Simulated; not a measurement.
# BH− (quartet): one geometry, many settings at distance B1–H2 = 1.069 Å

What do other methods and options give for BH− (quartet) at this geometry, and how long do they take?

The runs use an electronic-structure code, Gaussian basis; the settings change from run to run.

17 further runs of the same task are left out: 11 that didn't finish, 6 set aside as unsound or not needed.

### Step 1. The geometry

The geometry derives from a PBE0/def2-TZVPD stationary point (not a proven minimum). One bond is set to the value named and the two fragments are kept rigid.

2 atoms, charge -1, spin multiplicity 4.

Atoms are counted from 1 here; the program's logs count them from 0.

Bond lengths: B1–H2 1.069 Å.

### Step 2. HF/cc-pVTZ-DK

The input, in.yaml:

```yaml
crystal:
  periodic: [false, false, false]
  atoms:
    - {symbol: B, position_ang: [0.000000, 0.000000, 0.000000]}
    - {symbol: H, position_ang: [0.000000, 0.000000, 1.069000]}
basis:
  gaussian: {orbitals: cc-pVTZ-DK}
total_charge: -1
magnetization: {spin_polarized: true, initial_magnetization: 3}
hamiltonian: {xc: hf, pseudopotentials: {relativity: scalar}}
output: {forces: true, orbitals: {seedname: orbitals}}
```

Launch:

```sh
> dft run in.yaml --threads 1 --pin off --events-out ev --progress --plain --max-ram 2393MiB
```

The log of the run:

```text
Functional definition: HF
  name "HF"
  cite "Fock, Z. Phys. 61, 126 (1930) doi:10.1007/BF01340294"
  parent pbe
  exchange = exact_x
  correlation = 0
314 factors; their error is unknown
mean field evaluation 1: about -681.5921 eV, gradient 9.1e0 eV
mean field evaluation 2: about -682.7569 eV, gradient 4.2e0 eV
mean field evaluation 4: about -683.1393 eV, gradient 7.3e-1 eV
mean field evaluation 8: about -683.1627 eV, gradient 1.4e-1 eV
mean field -683.16290264 eV, -25.1057736077 hartree, gradient 2.3e-5 eV, S^2 3.753699; 0 other end points of the search recorded, 0 dependent functions left out
the calculation of the forces begins
reference -683.16290264 eV, -25.1057736077 hartree; 5, 2 occupied and 39, 42 virtual orbitals, 314 factors
Total energy: -683.16290264 eV, -25.1057736077 hartree
Relativity: scalar
Atom 0 at     0.000000     0.000000     0.000000 Å, force    -0.000000     0.000000    -4.199005 eV/Å
Atom 1 at     0.000000     0.000000     1.069000 Å, force     0.000000    -0.000000     4.199005 eV/Å
Dipole moment:     0.000000    -0.000000     0.188433 e Å
```

Run time: 0.34 s. Hardware: 1 thread of AMD EPYC, shared host.

From the report: ⟨S²⟩ of the determinant 3.754 (pure quartet: 3.75).

### Step 3. BCCD on UHF/def2-mTZVP

The input, in.yaml:

```yaml
crystal:
  periodic: [false, false, false]
  atoms:
    - {symbol: B, position_ang: [0.000000, 0.000000, 0.000000]}
    - {symbol: H, position_ang: [0.000000, 0.000000, 1.069000]}
basis:
  gaussian: {orbitals: def2-mTZVP}
total_charge: -1
magnetization: {spin_polarized: true, initial_magnetization: 3}
correlation: {method: bccd, electrons: valence}
```

Launched as before.

The log of the run, shortened:

```text
Functional definition: HF
  name "HF"
  cite "Fock, Z. Phys. 61, 126 (1930) doi:10.1007/BF01340294"
  parent pbe
[...]
210 factors; integrals over basis functions are off by at most 1.1e-3 eV
[...]
mean field -683.02674500 eV, -25.1007699068 hartree, gradient 2.2e-6 eV, S^2 3.753865; 1 other end points of the search recorded, 0 dependent functions left out
determinant -683.02674500 eV, -25.1007699068 hartree, with singles and doubles -684.54262959 eV, -25.1564776379 hartree
determinant -679.60500930 eV, -24.9750234391 hartree, with singles and doubles -681.03580196 eV, -25.0276040993 hartree
1 core orbitals not correlated: weight in the atoms' cores, before any rotation towards them, 1.000 or more for the frozen orbitals, at most 0.000 for the correlated occupied ones
reference -683.02674500 eV, -25.1007699068 hartree; 4, 1 occupied and 17, 20 virtual orbitals, 210 factors
second order -1.21057636 eV of doubles, -0.00000000 eV of singles
cycle   1  -1.51945871 eV  change   -8.1e-2 eV  update   2.0e-2
[...]
cycle   8  -1.53468226 eV  change    3.8e-6 eV  update   5.8e-6
Total energy: -684.56142726 eV, -25.1571684395 hartree
```

Run time: 1.2 s. Hardware: 1 thread of AMD EPYC, shared host.

From the report: ⟨S²⟩ of the determinant 3.754 (pure quartet: 3.75); correlation -1.5347 eV; largest double amplitude 0.07.

### Step 4. CASCI(3,6)/def2-SVPD

The input, in.yaml:

```yaml
crystal:
  periodic: [false, false, false]
  atoms:
    - {symbol: B, position_ang: [0.000000, 0.000000, 0.000000]}
    - {symbol: H, position_ang: [0.000000, 0.000000, 1.069000]}
basis:
  gaussian: {orbitals: def2-SVPD}
total_charge: -1
magnetization: {spin_polarized: false, initial_magnetization: 3}
correlation: {active_space: {window: {electrons: 3, orbitals: 6}, fixed_orbitals: true}}
output: {forces: true}
```

Same command.

The log of the run, shortened:

```text
Functional definition: HF
  name "HF"
  cite "Fock, Z. Phys. 61, 126 (1930) doi:10.1007/BF01340294"
  parent pbe
[...]
280 factors; integrals over basis functions are off by at most 4.6e-4 eV
[...]
mean field -682.09493927 eV, -25.0665266775 hartree, gradient 1.7e-6 eV, S^2 3.750000; 3 other end points of the search recorded, 0 dependent functions left out
reference -682.09493927 eV, -25.0665266775 hartree; 5, 2 occupied and 23, 26 virtual orbitals, 280 factors
state -682.09801544 eV, -25.0666397247 hartree
[...]
WARN: the results are in doubt because the space or a class takes a part of the degenerate orbitals at 11.4145 eV
Total energy: -682.09801544 eV, -25.0666397247 hartree
Atom 0 at     0.000000     0.000000     0.000000 Å, force    -0.000000    -0.000000    -4.759468 eV/Å
Atom 1 at     0.000000     0.000000     1.069000 Å, force     0.000000     0.000000     4.759468 eV/Å
Dipole moment:     0.000000     0.000000     0.201880 e Å
In doubt: the space or a class takes a part of the degenerate orbitals at 11.4145 eV
```

Wall time 0.5 s (1 thread of AMD EPYC, shared host).

From the report: 6 determinants; active occupations 1.00, 1.00, 1.00, 0.00, 0.00, 0.00. Mind the lines of doubt at the end of the log.

### Step 5. MRCISD+Q(relaxed)(5,5)/def2-SVP

The input, in.yaml:

```yaml
crystal:
  periodic: [false, false, false]
  atoms:
    - {symbol: B, position_ang: [0.000000, 0.000000, 0.000000]}
    - {symbol: H, position_ang: [0.000000, 0.000000, 1.069000]}
basis:
  gaussian: {orbitals: def2-SVP}
total_charge: -1
magnetization: {spin_polarized: false, initial_magnetization: 3}
correlation: {method: fic_mrcisd_q_relaxed, electrons: outside_noble_gas, active_space: {window: {electrons: 5, orbitals: 5}, states: [{multiplicity: 4, weights: [0.5, 0.5, 1]}, {multiplicity: 6, weights: [1]}]}}
scf: {lower_state_search: light}
```

The command is unchanged.

The log of the run:

```text
Functional definition: HF
  name "HF"
  cite "Fock, Z. Phys. 61, 126 (1930) doi:10.1007/BF01340294"
  parent pbe
  exchange = exact_x
  correlation = 0
309 factors; integrals over basis functions are off by at most 1.8e-7 eV
mean field evaluation 1: about -679.9312 eV, gradient 1.2e1 eV
mean field evaluation 2: about -679.9346 eV, gradient 1.2e1 eV
mean field evaluation 4: about -682.0124 eV, gradient 1.4e0 eV
mean field evaluation 8: about -682.0488 eV, gradient 4.6e-4 eV
mean field -682.04876273 eV, -25.0648297213 hartree, gradient 1.8e-6 eV, S^2 3.750000; 0 other end points of the search recorded, 0 dependent functions left out
reference -682.04876273 eV, -25.0648297213 hartree; 5, 2 occupied and 14, 17 virtual orbitals, 309 factors
state -681.77780886 eV, -25.0548723499 hartree
state -675.74269500 eV, -24.8330860065 hartree
state -675.74269500 eV, -24.8330860065 hartree
contracted CI cycle   1: correlation 0.00000000 eV, 0.0000000000 hartree, residual 1.06e1 eV
contracted CI cycle   2: correlation -1.89639754 eV, -0.0696913241 hartree, residual 1.88e0 eV
contracted CI cycle   3: correlation -1.97052418 eV, -0.0724154279 hartree, residual 5.23e-1 eV
contracted CI cycle   4: correlation -1.97638305 eV, -0.0726307376 hartree, residual 1.90e-1 eV
contracted CI cycle   5: correlation -1.97712439 eV, -0.0726579811 hartree, residual 5.45e-2 eV
contracted CI cycle   6: correlation -1.97718952 eV, -0.0726603748 hartree, residual 1.70e-2 eV
contracted CI cycle   7: correlation -1.97719500 eV, -0.0726605761 hartree, residual 4.09e-3 eV
contracted CI cycle   8: correlation -1.97719535 eV, -0.0726605891 hartree, residual 1.16e-3 eV
contracted CI cycle   9: correlation -1.97719538 eV, -0.0726605900 hartree, residual 3.08e-4 eV
state -681.77780886 eV, -25.0548723499 hartree; corrected -683.84510137 eV, -25.1308439486 hartree
contracted CI cycle   1: correlation 0.00000000 eV, 0.0000000000 hartree, residual 9.67e0 eV
contracted CI cycle   2: correlation -1.50665089 eV, -0.0553683989 hartree, residual 1.64e0 eV
contracted CI cycle   3: correlation -1.55999093 eV, -0.0573286094 hartree, residual 4.15e-1 eV
contracted CI cycle   4: correlation -1.56407962 eV, -0.0574788660 hartree, residual 1.65e-1 eV
contracted CI cycle   5: correlation -1.56490963 eV, -0.0575093680 hartree, residual 7.53e-2 eV
contracted CI cycle   6: correlation -1.56509198 eV, -0.0575160693 hartree, residual 3.90e-2 eV
contracted CI cycle   7: correlation -1.56514798 eV, -0.0575181273 hartree, residual 1.94e-2 eV
contracted CI cycle   8: correlation -1.56516146 eV, -0.0575186228 hartree, residual 9.08e-3 eV
contracted CI cycle   9: correlation -1.56516472 eV, -0.0575187424 hartree, residual 4.88e-3 eV
contracted CI cycle  10: correlation -1.56516554 eV, -0.0575187727 hartree, residual 2.25e-3 eV
contracted CI cycle  11: correlation -1.56516569 eV, -0.0575187784 hartree, residual 8.14e-4 eV
contracted CI cycle   1: correlation 0.00000000 eV, 0.0000000000 hartree, residual 9.67e0 eV
contracted CI cycle   2: correlation -1.50665089 eV, -0.0553683989 hartree, residual 1.64e0 eV
contracted CI cycle   3: correlation -1.55999093 eV, -0.0573286094 hartree, residual 4.15e-1 eV
contracted CI cycle   4: correlation -1.56407962 eV, -0.0574788660 hartree, residual 1.65e-1 eV
contracted CI cycle   5: correlation -1.56490963 eV, -0.0575093680 hartree, residual 7.53e-2 eV
contracted CI cycle   6: correlation -1.56509198 eV, -0.0575160693 hartree, residual 3.90e-2 eV
contracted CI cycle   7: correlation -1.56514798 eV, -0.0575181273 hartree, residual 1.94e-2 eV
contracted CI cycle   8: correlation -1.56516146 eV, -0.0575186228 hartree, residual 9.08e-3 eV
contracted CI cycle   9: correlation -1.56516472 eV, -0.0575187424 hartree, residual 4.88e-3 eV
contracted CI cycle  10: correlation -1.56516554 eV, -0.0575187727 hartree, residual 2.25e-3 eV
contracted CI cycle  11: correlation -1.56516569 eV, -0.0575187784 hartree, residual 8.14e-4 eV
state -675.74269500 eV, -24.8330860065 hartree; corrected -677.36289802 eV, -24.8926273691 hartree
state -675.74269500 eV, -24.8330860065 hartree; corrected -677.36289802 eV, -24.8926273691 hartree
state -670.09450982 eV, -24.6255190296 hartree
contracted CI cycle   1: correlation 0.00000000 eV, 0.0000000000 hartree, residual 6.57e0 eV
contracted CI cycle   2: correlation -0.96922772 eV, -0.0356184616 hartree, residual 8.98e-1 eV
contracted CI cycle   3: correlation -0.99008879 eV, -0.0363850918 hartree, residual 1.83e-1 eV
contracted CI cycle   4: correlation -0.99121353 eV, -0.0364264255 hartree, residual 7.26e-2 eV
contracted CI cycle   5: correlation -0.99148134 eV, -0.0364362673 hartree, residual 4.26e-2 eV
contracted CI cycle   6: correlation -0.99161149 eV, -0.0364410503 hartree, residual 3.71e-2 eV
contracted CI cycle   7: correlation -0.99170522 eV, -0.0364444947 hartree, residual 2.43e-2 eV
contracted CI cycle   8: correlation -0.99172545 eV, -0.0364452381 hartree, residual 7.49e-3 eV
contracted CI cycle   9: correlation -0.99172698 eV, -0.0364452944 hartree, residual 2.18e-3 eV
contracted CI cycle  10: correlation -0.99172710 eV, -0.0364452988 hartree, residual 4.63e-4 eV
state -670.09450982 eV, -24.6255190296 hartree; corrected -671.11615659 eV, -24.6630638558 hartree
an earlier search ended where averaged states of different weights were degenerate, so these states were given the mean of their weights and the orbitals were optimised with it
Total energy: -676.36101810 eV, -24.8558089612 hartree
```

Wall time 2.2 s (1 thread of AMD EPYC, shared host).

From the report: 11 determinants; active occupations (of the averaged states) 1.65, 1.00, 0.83, 0.76, 0.76.

(Continued in part 2 of 2.)
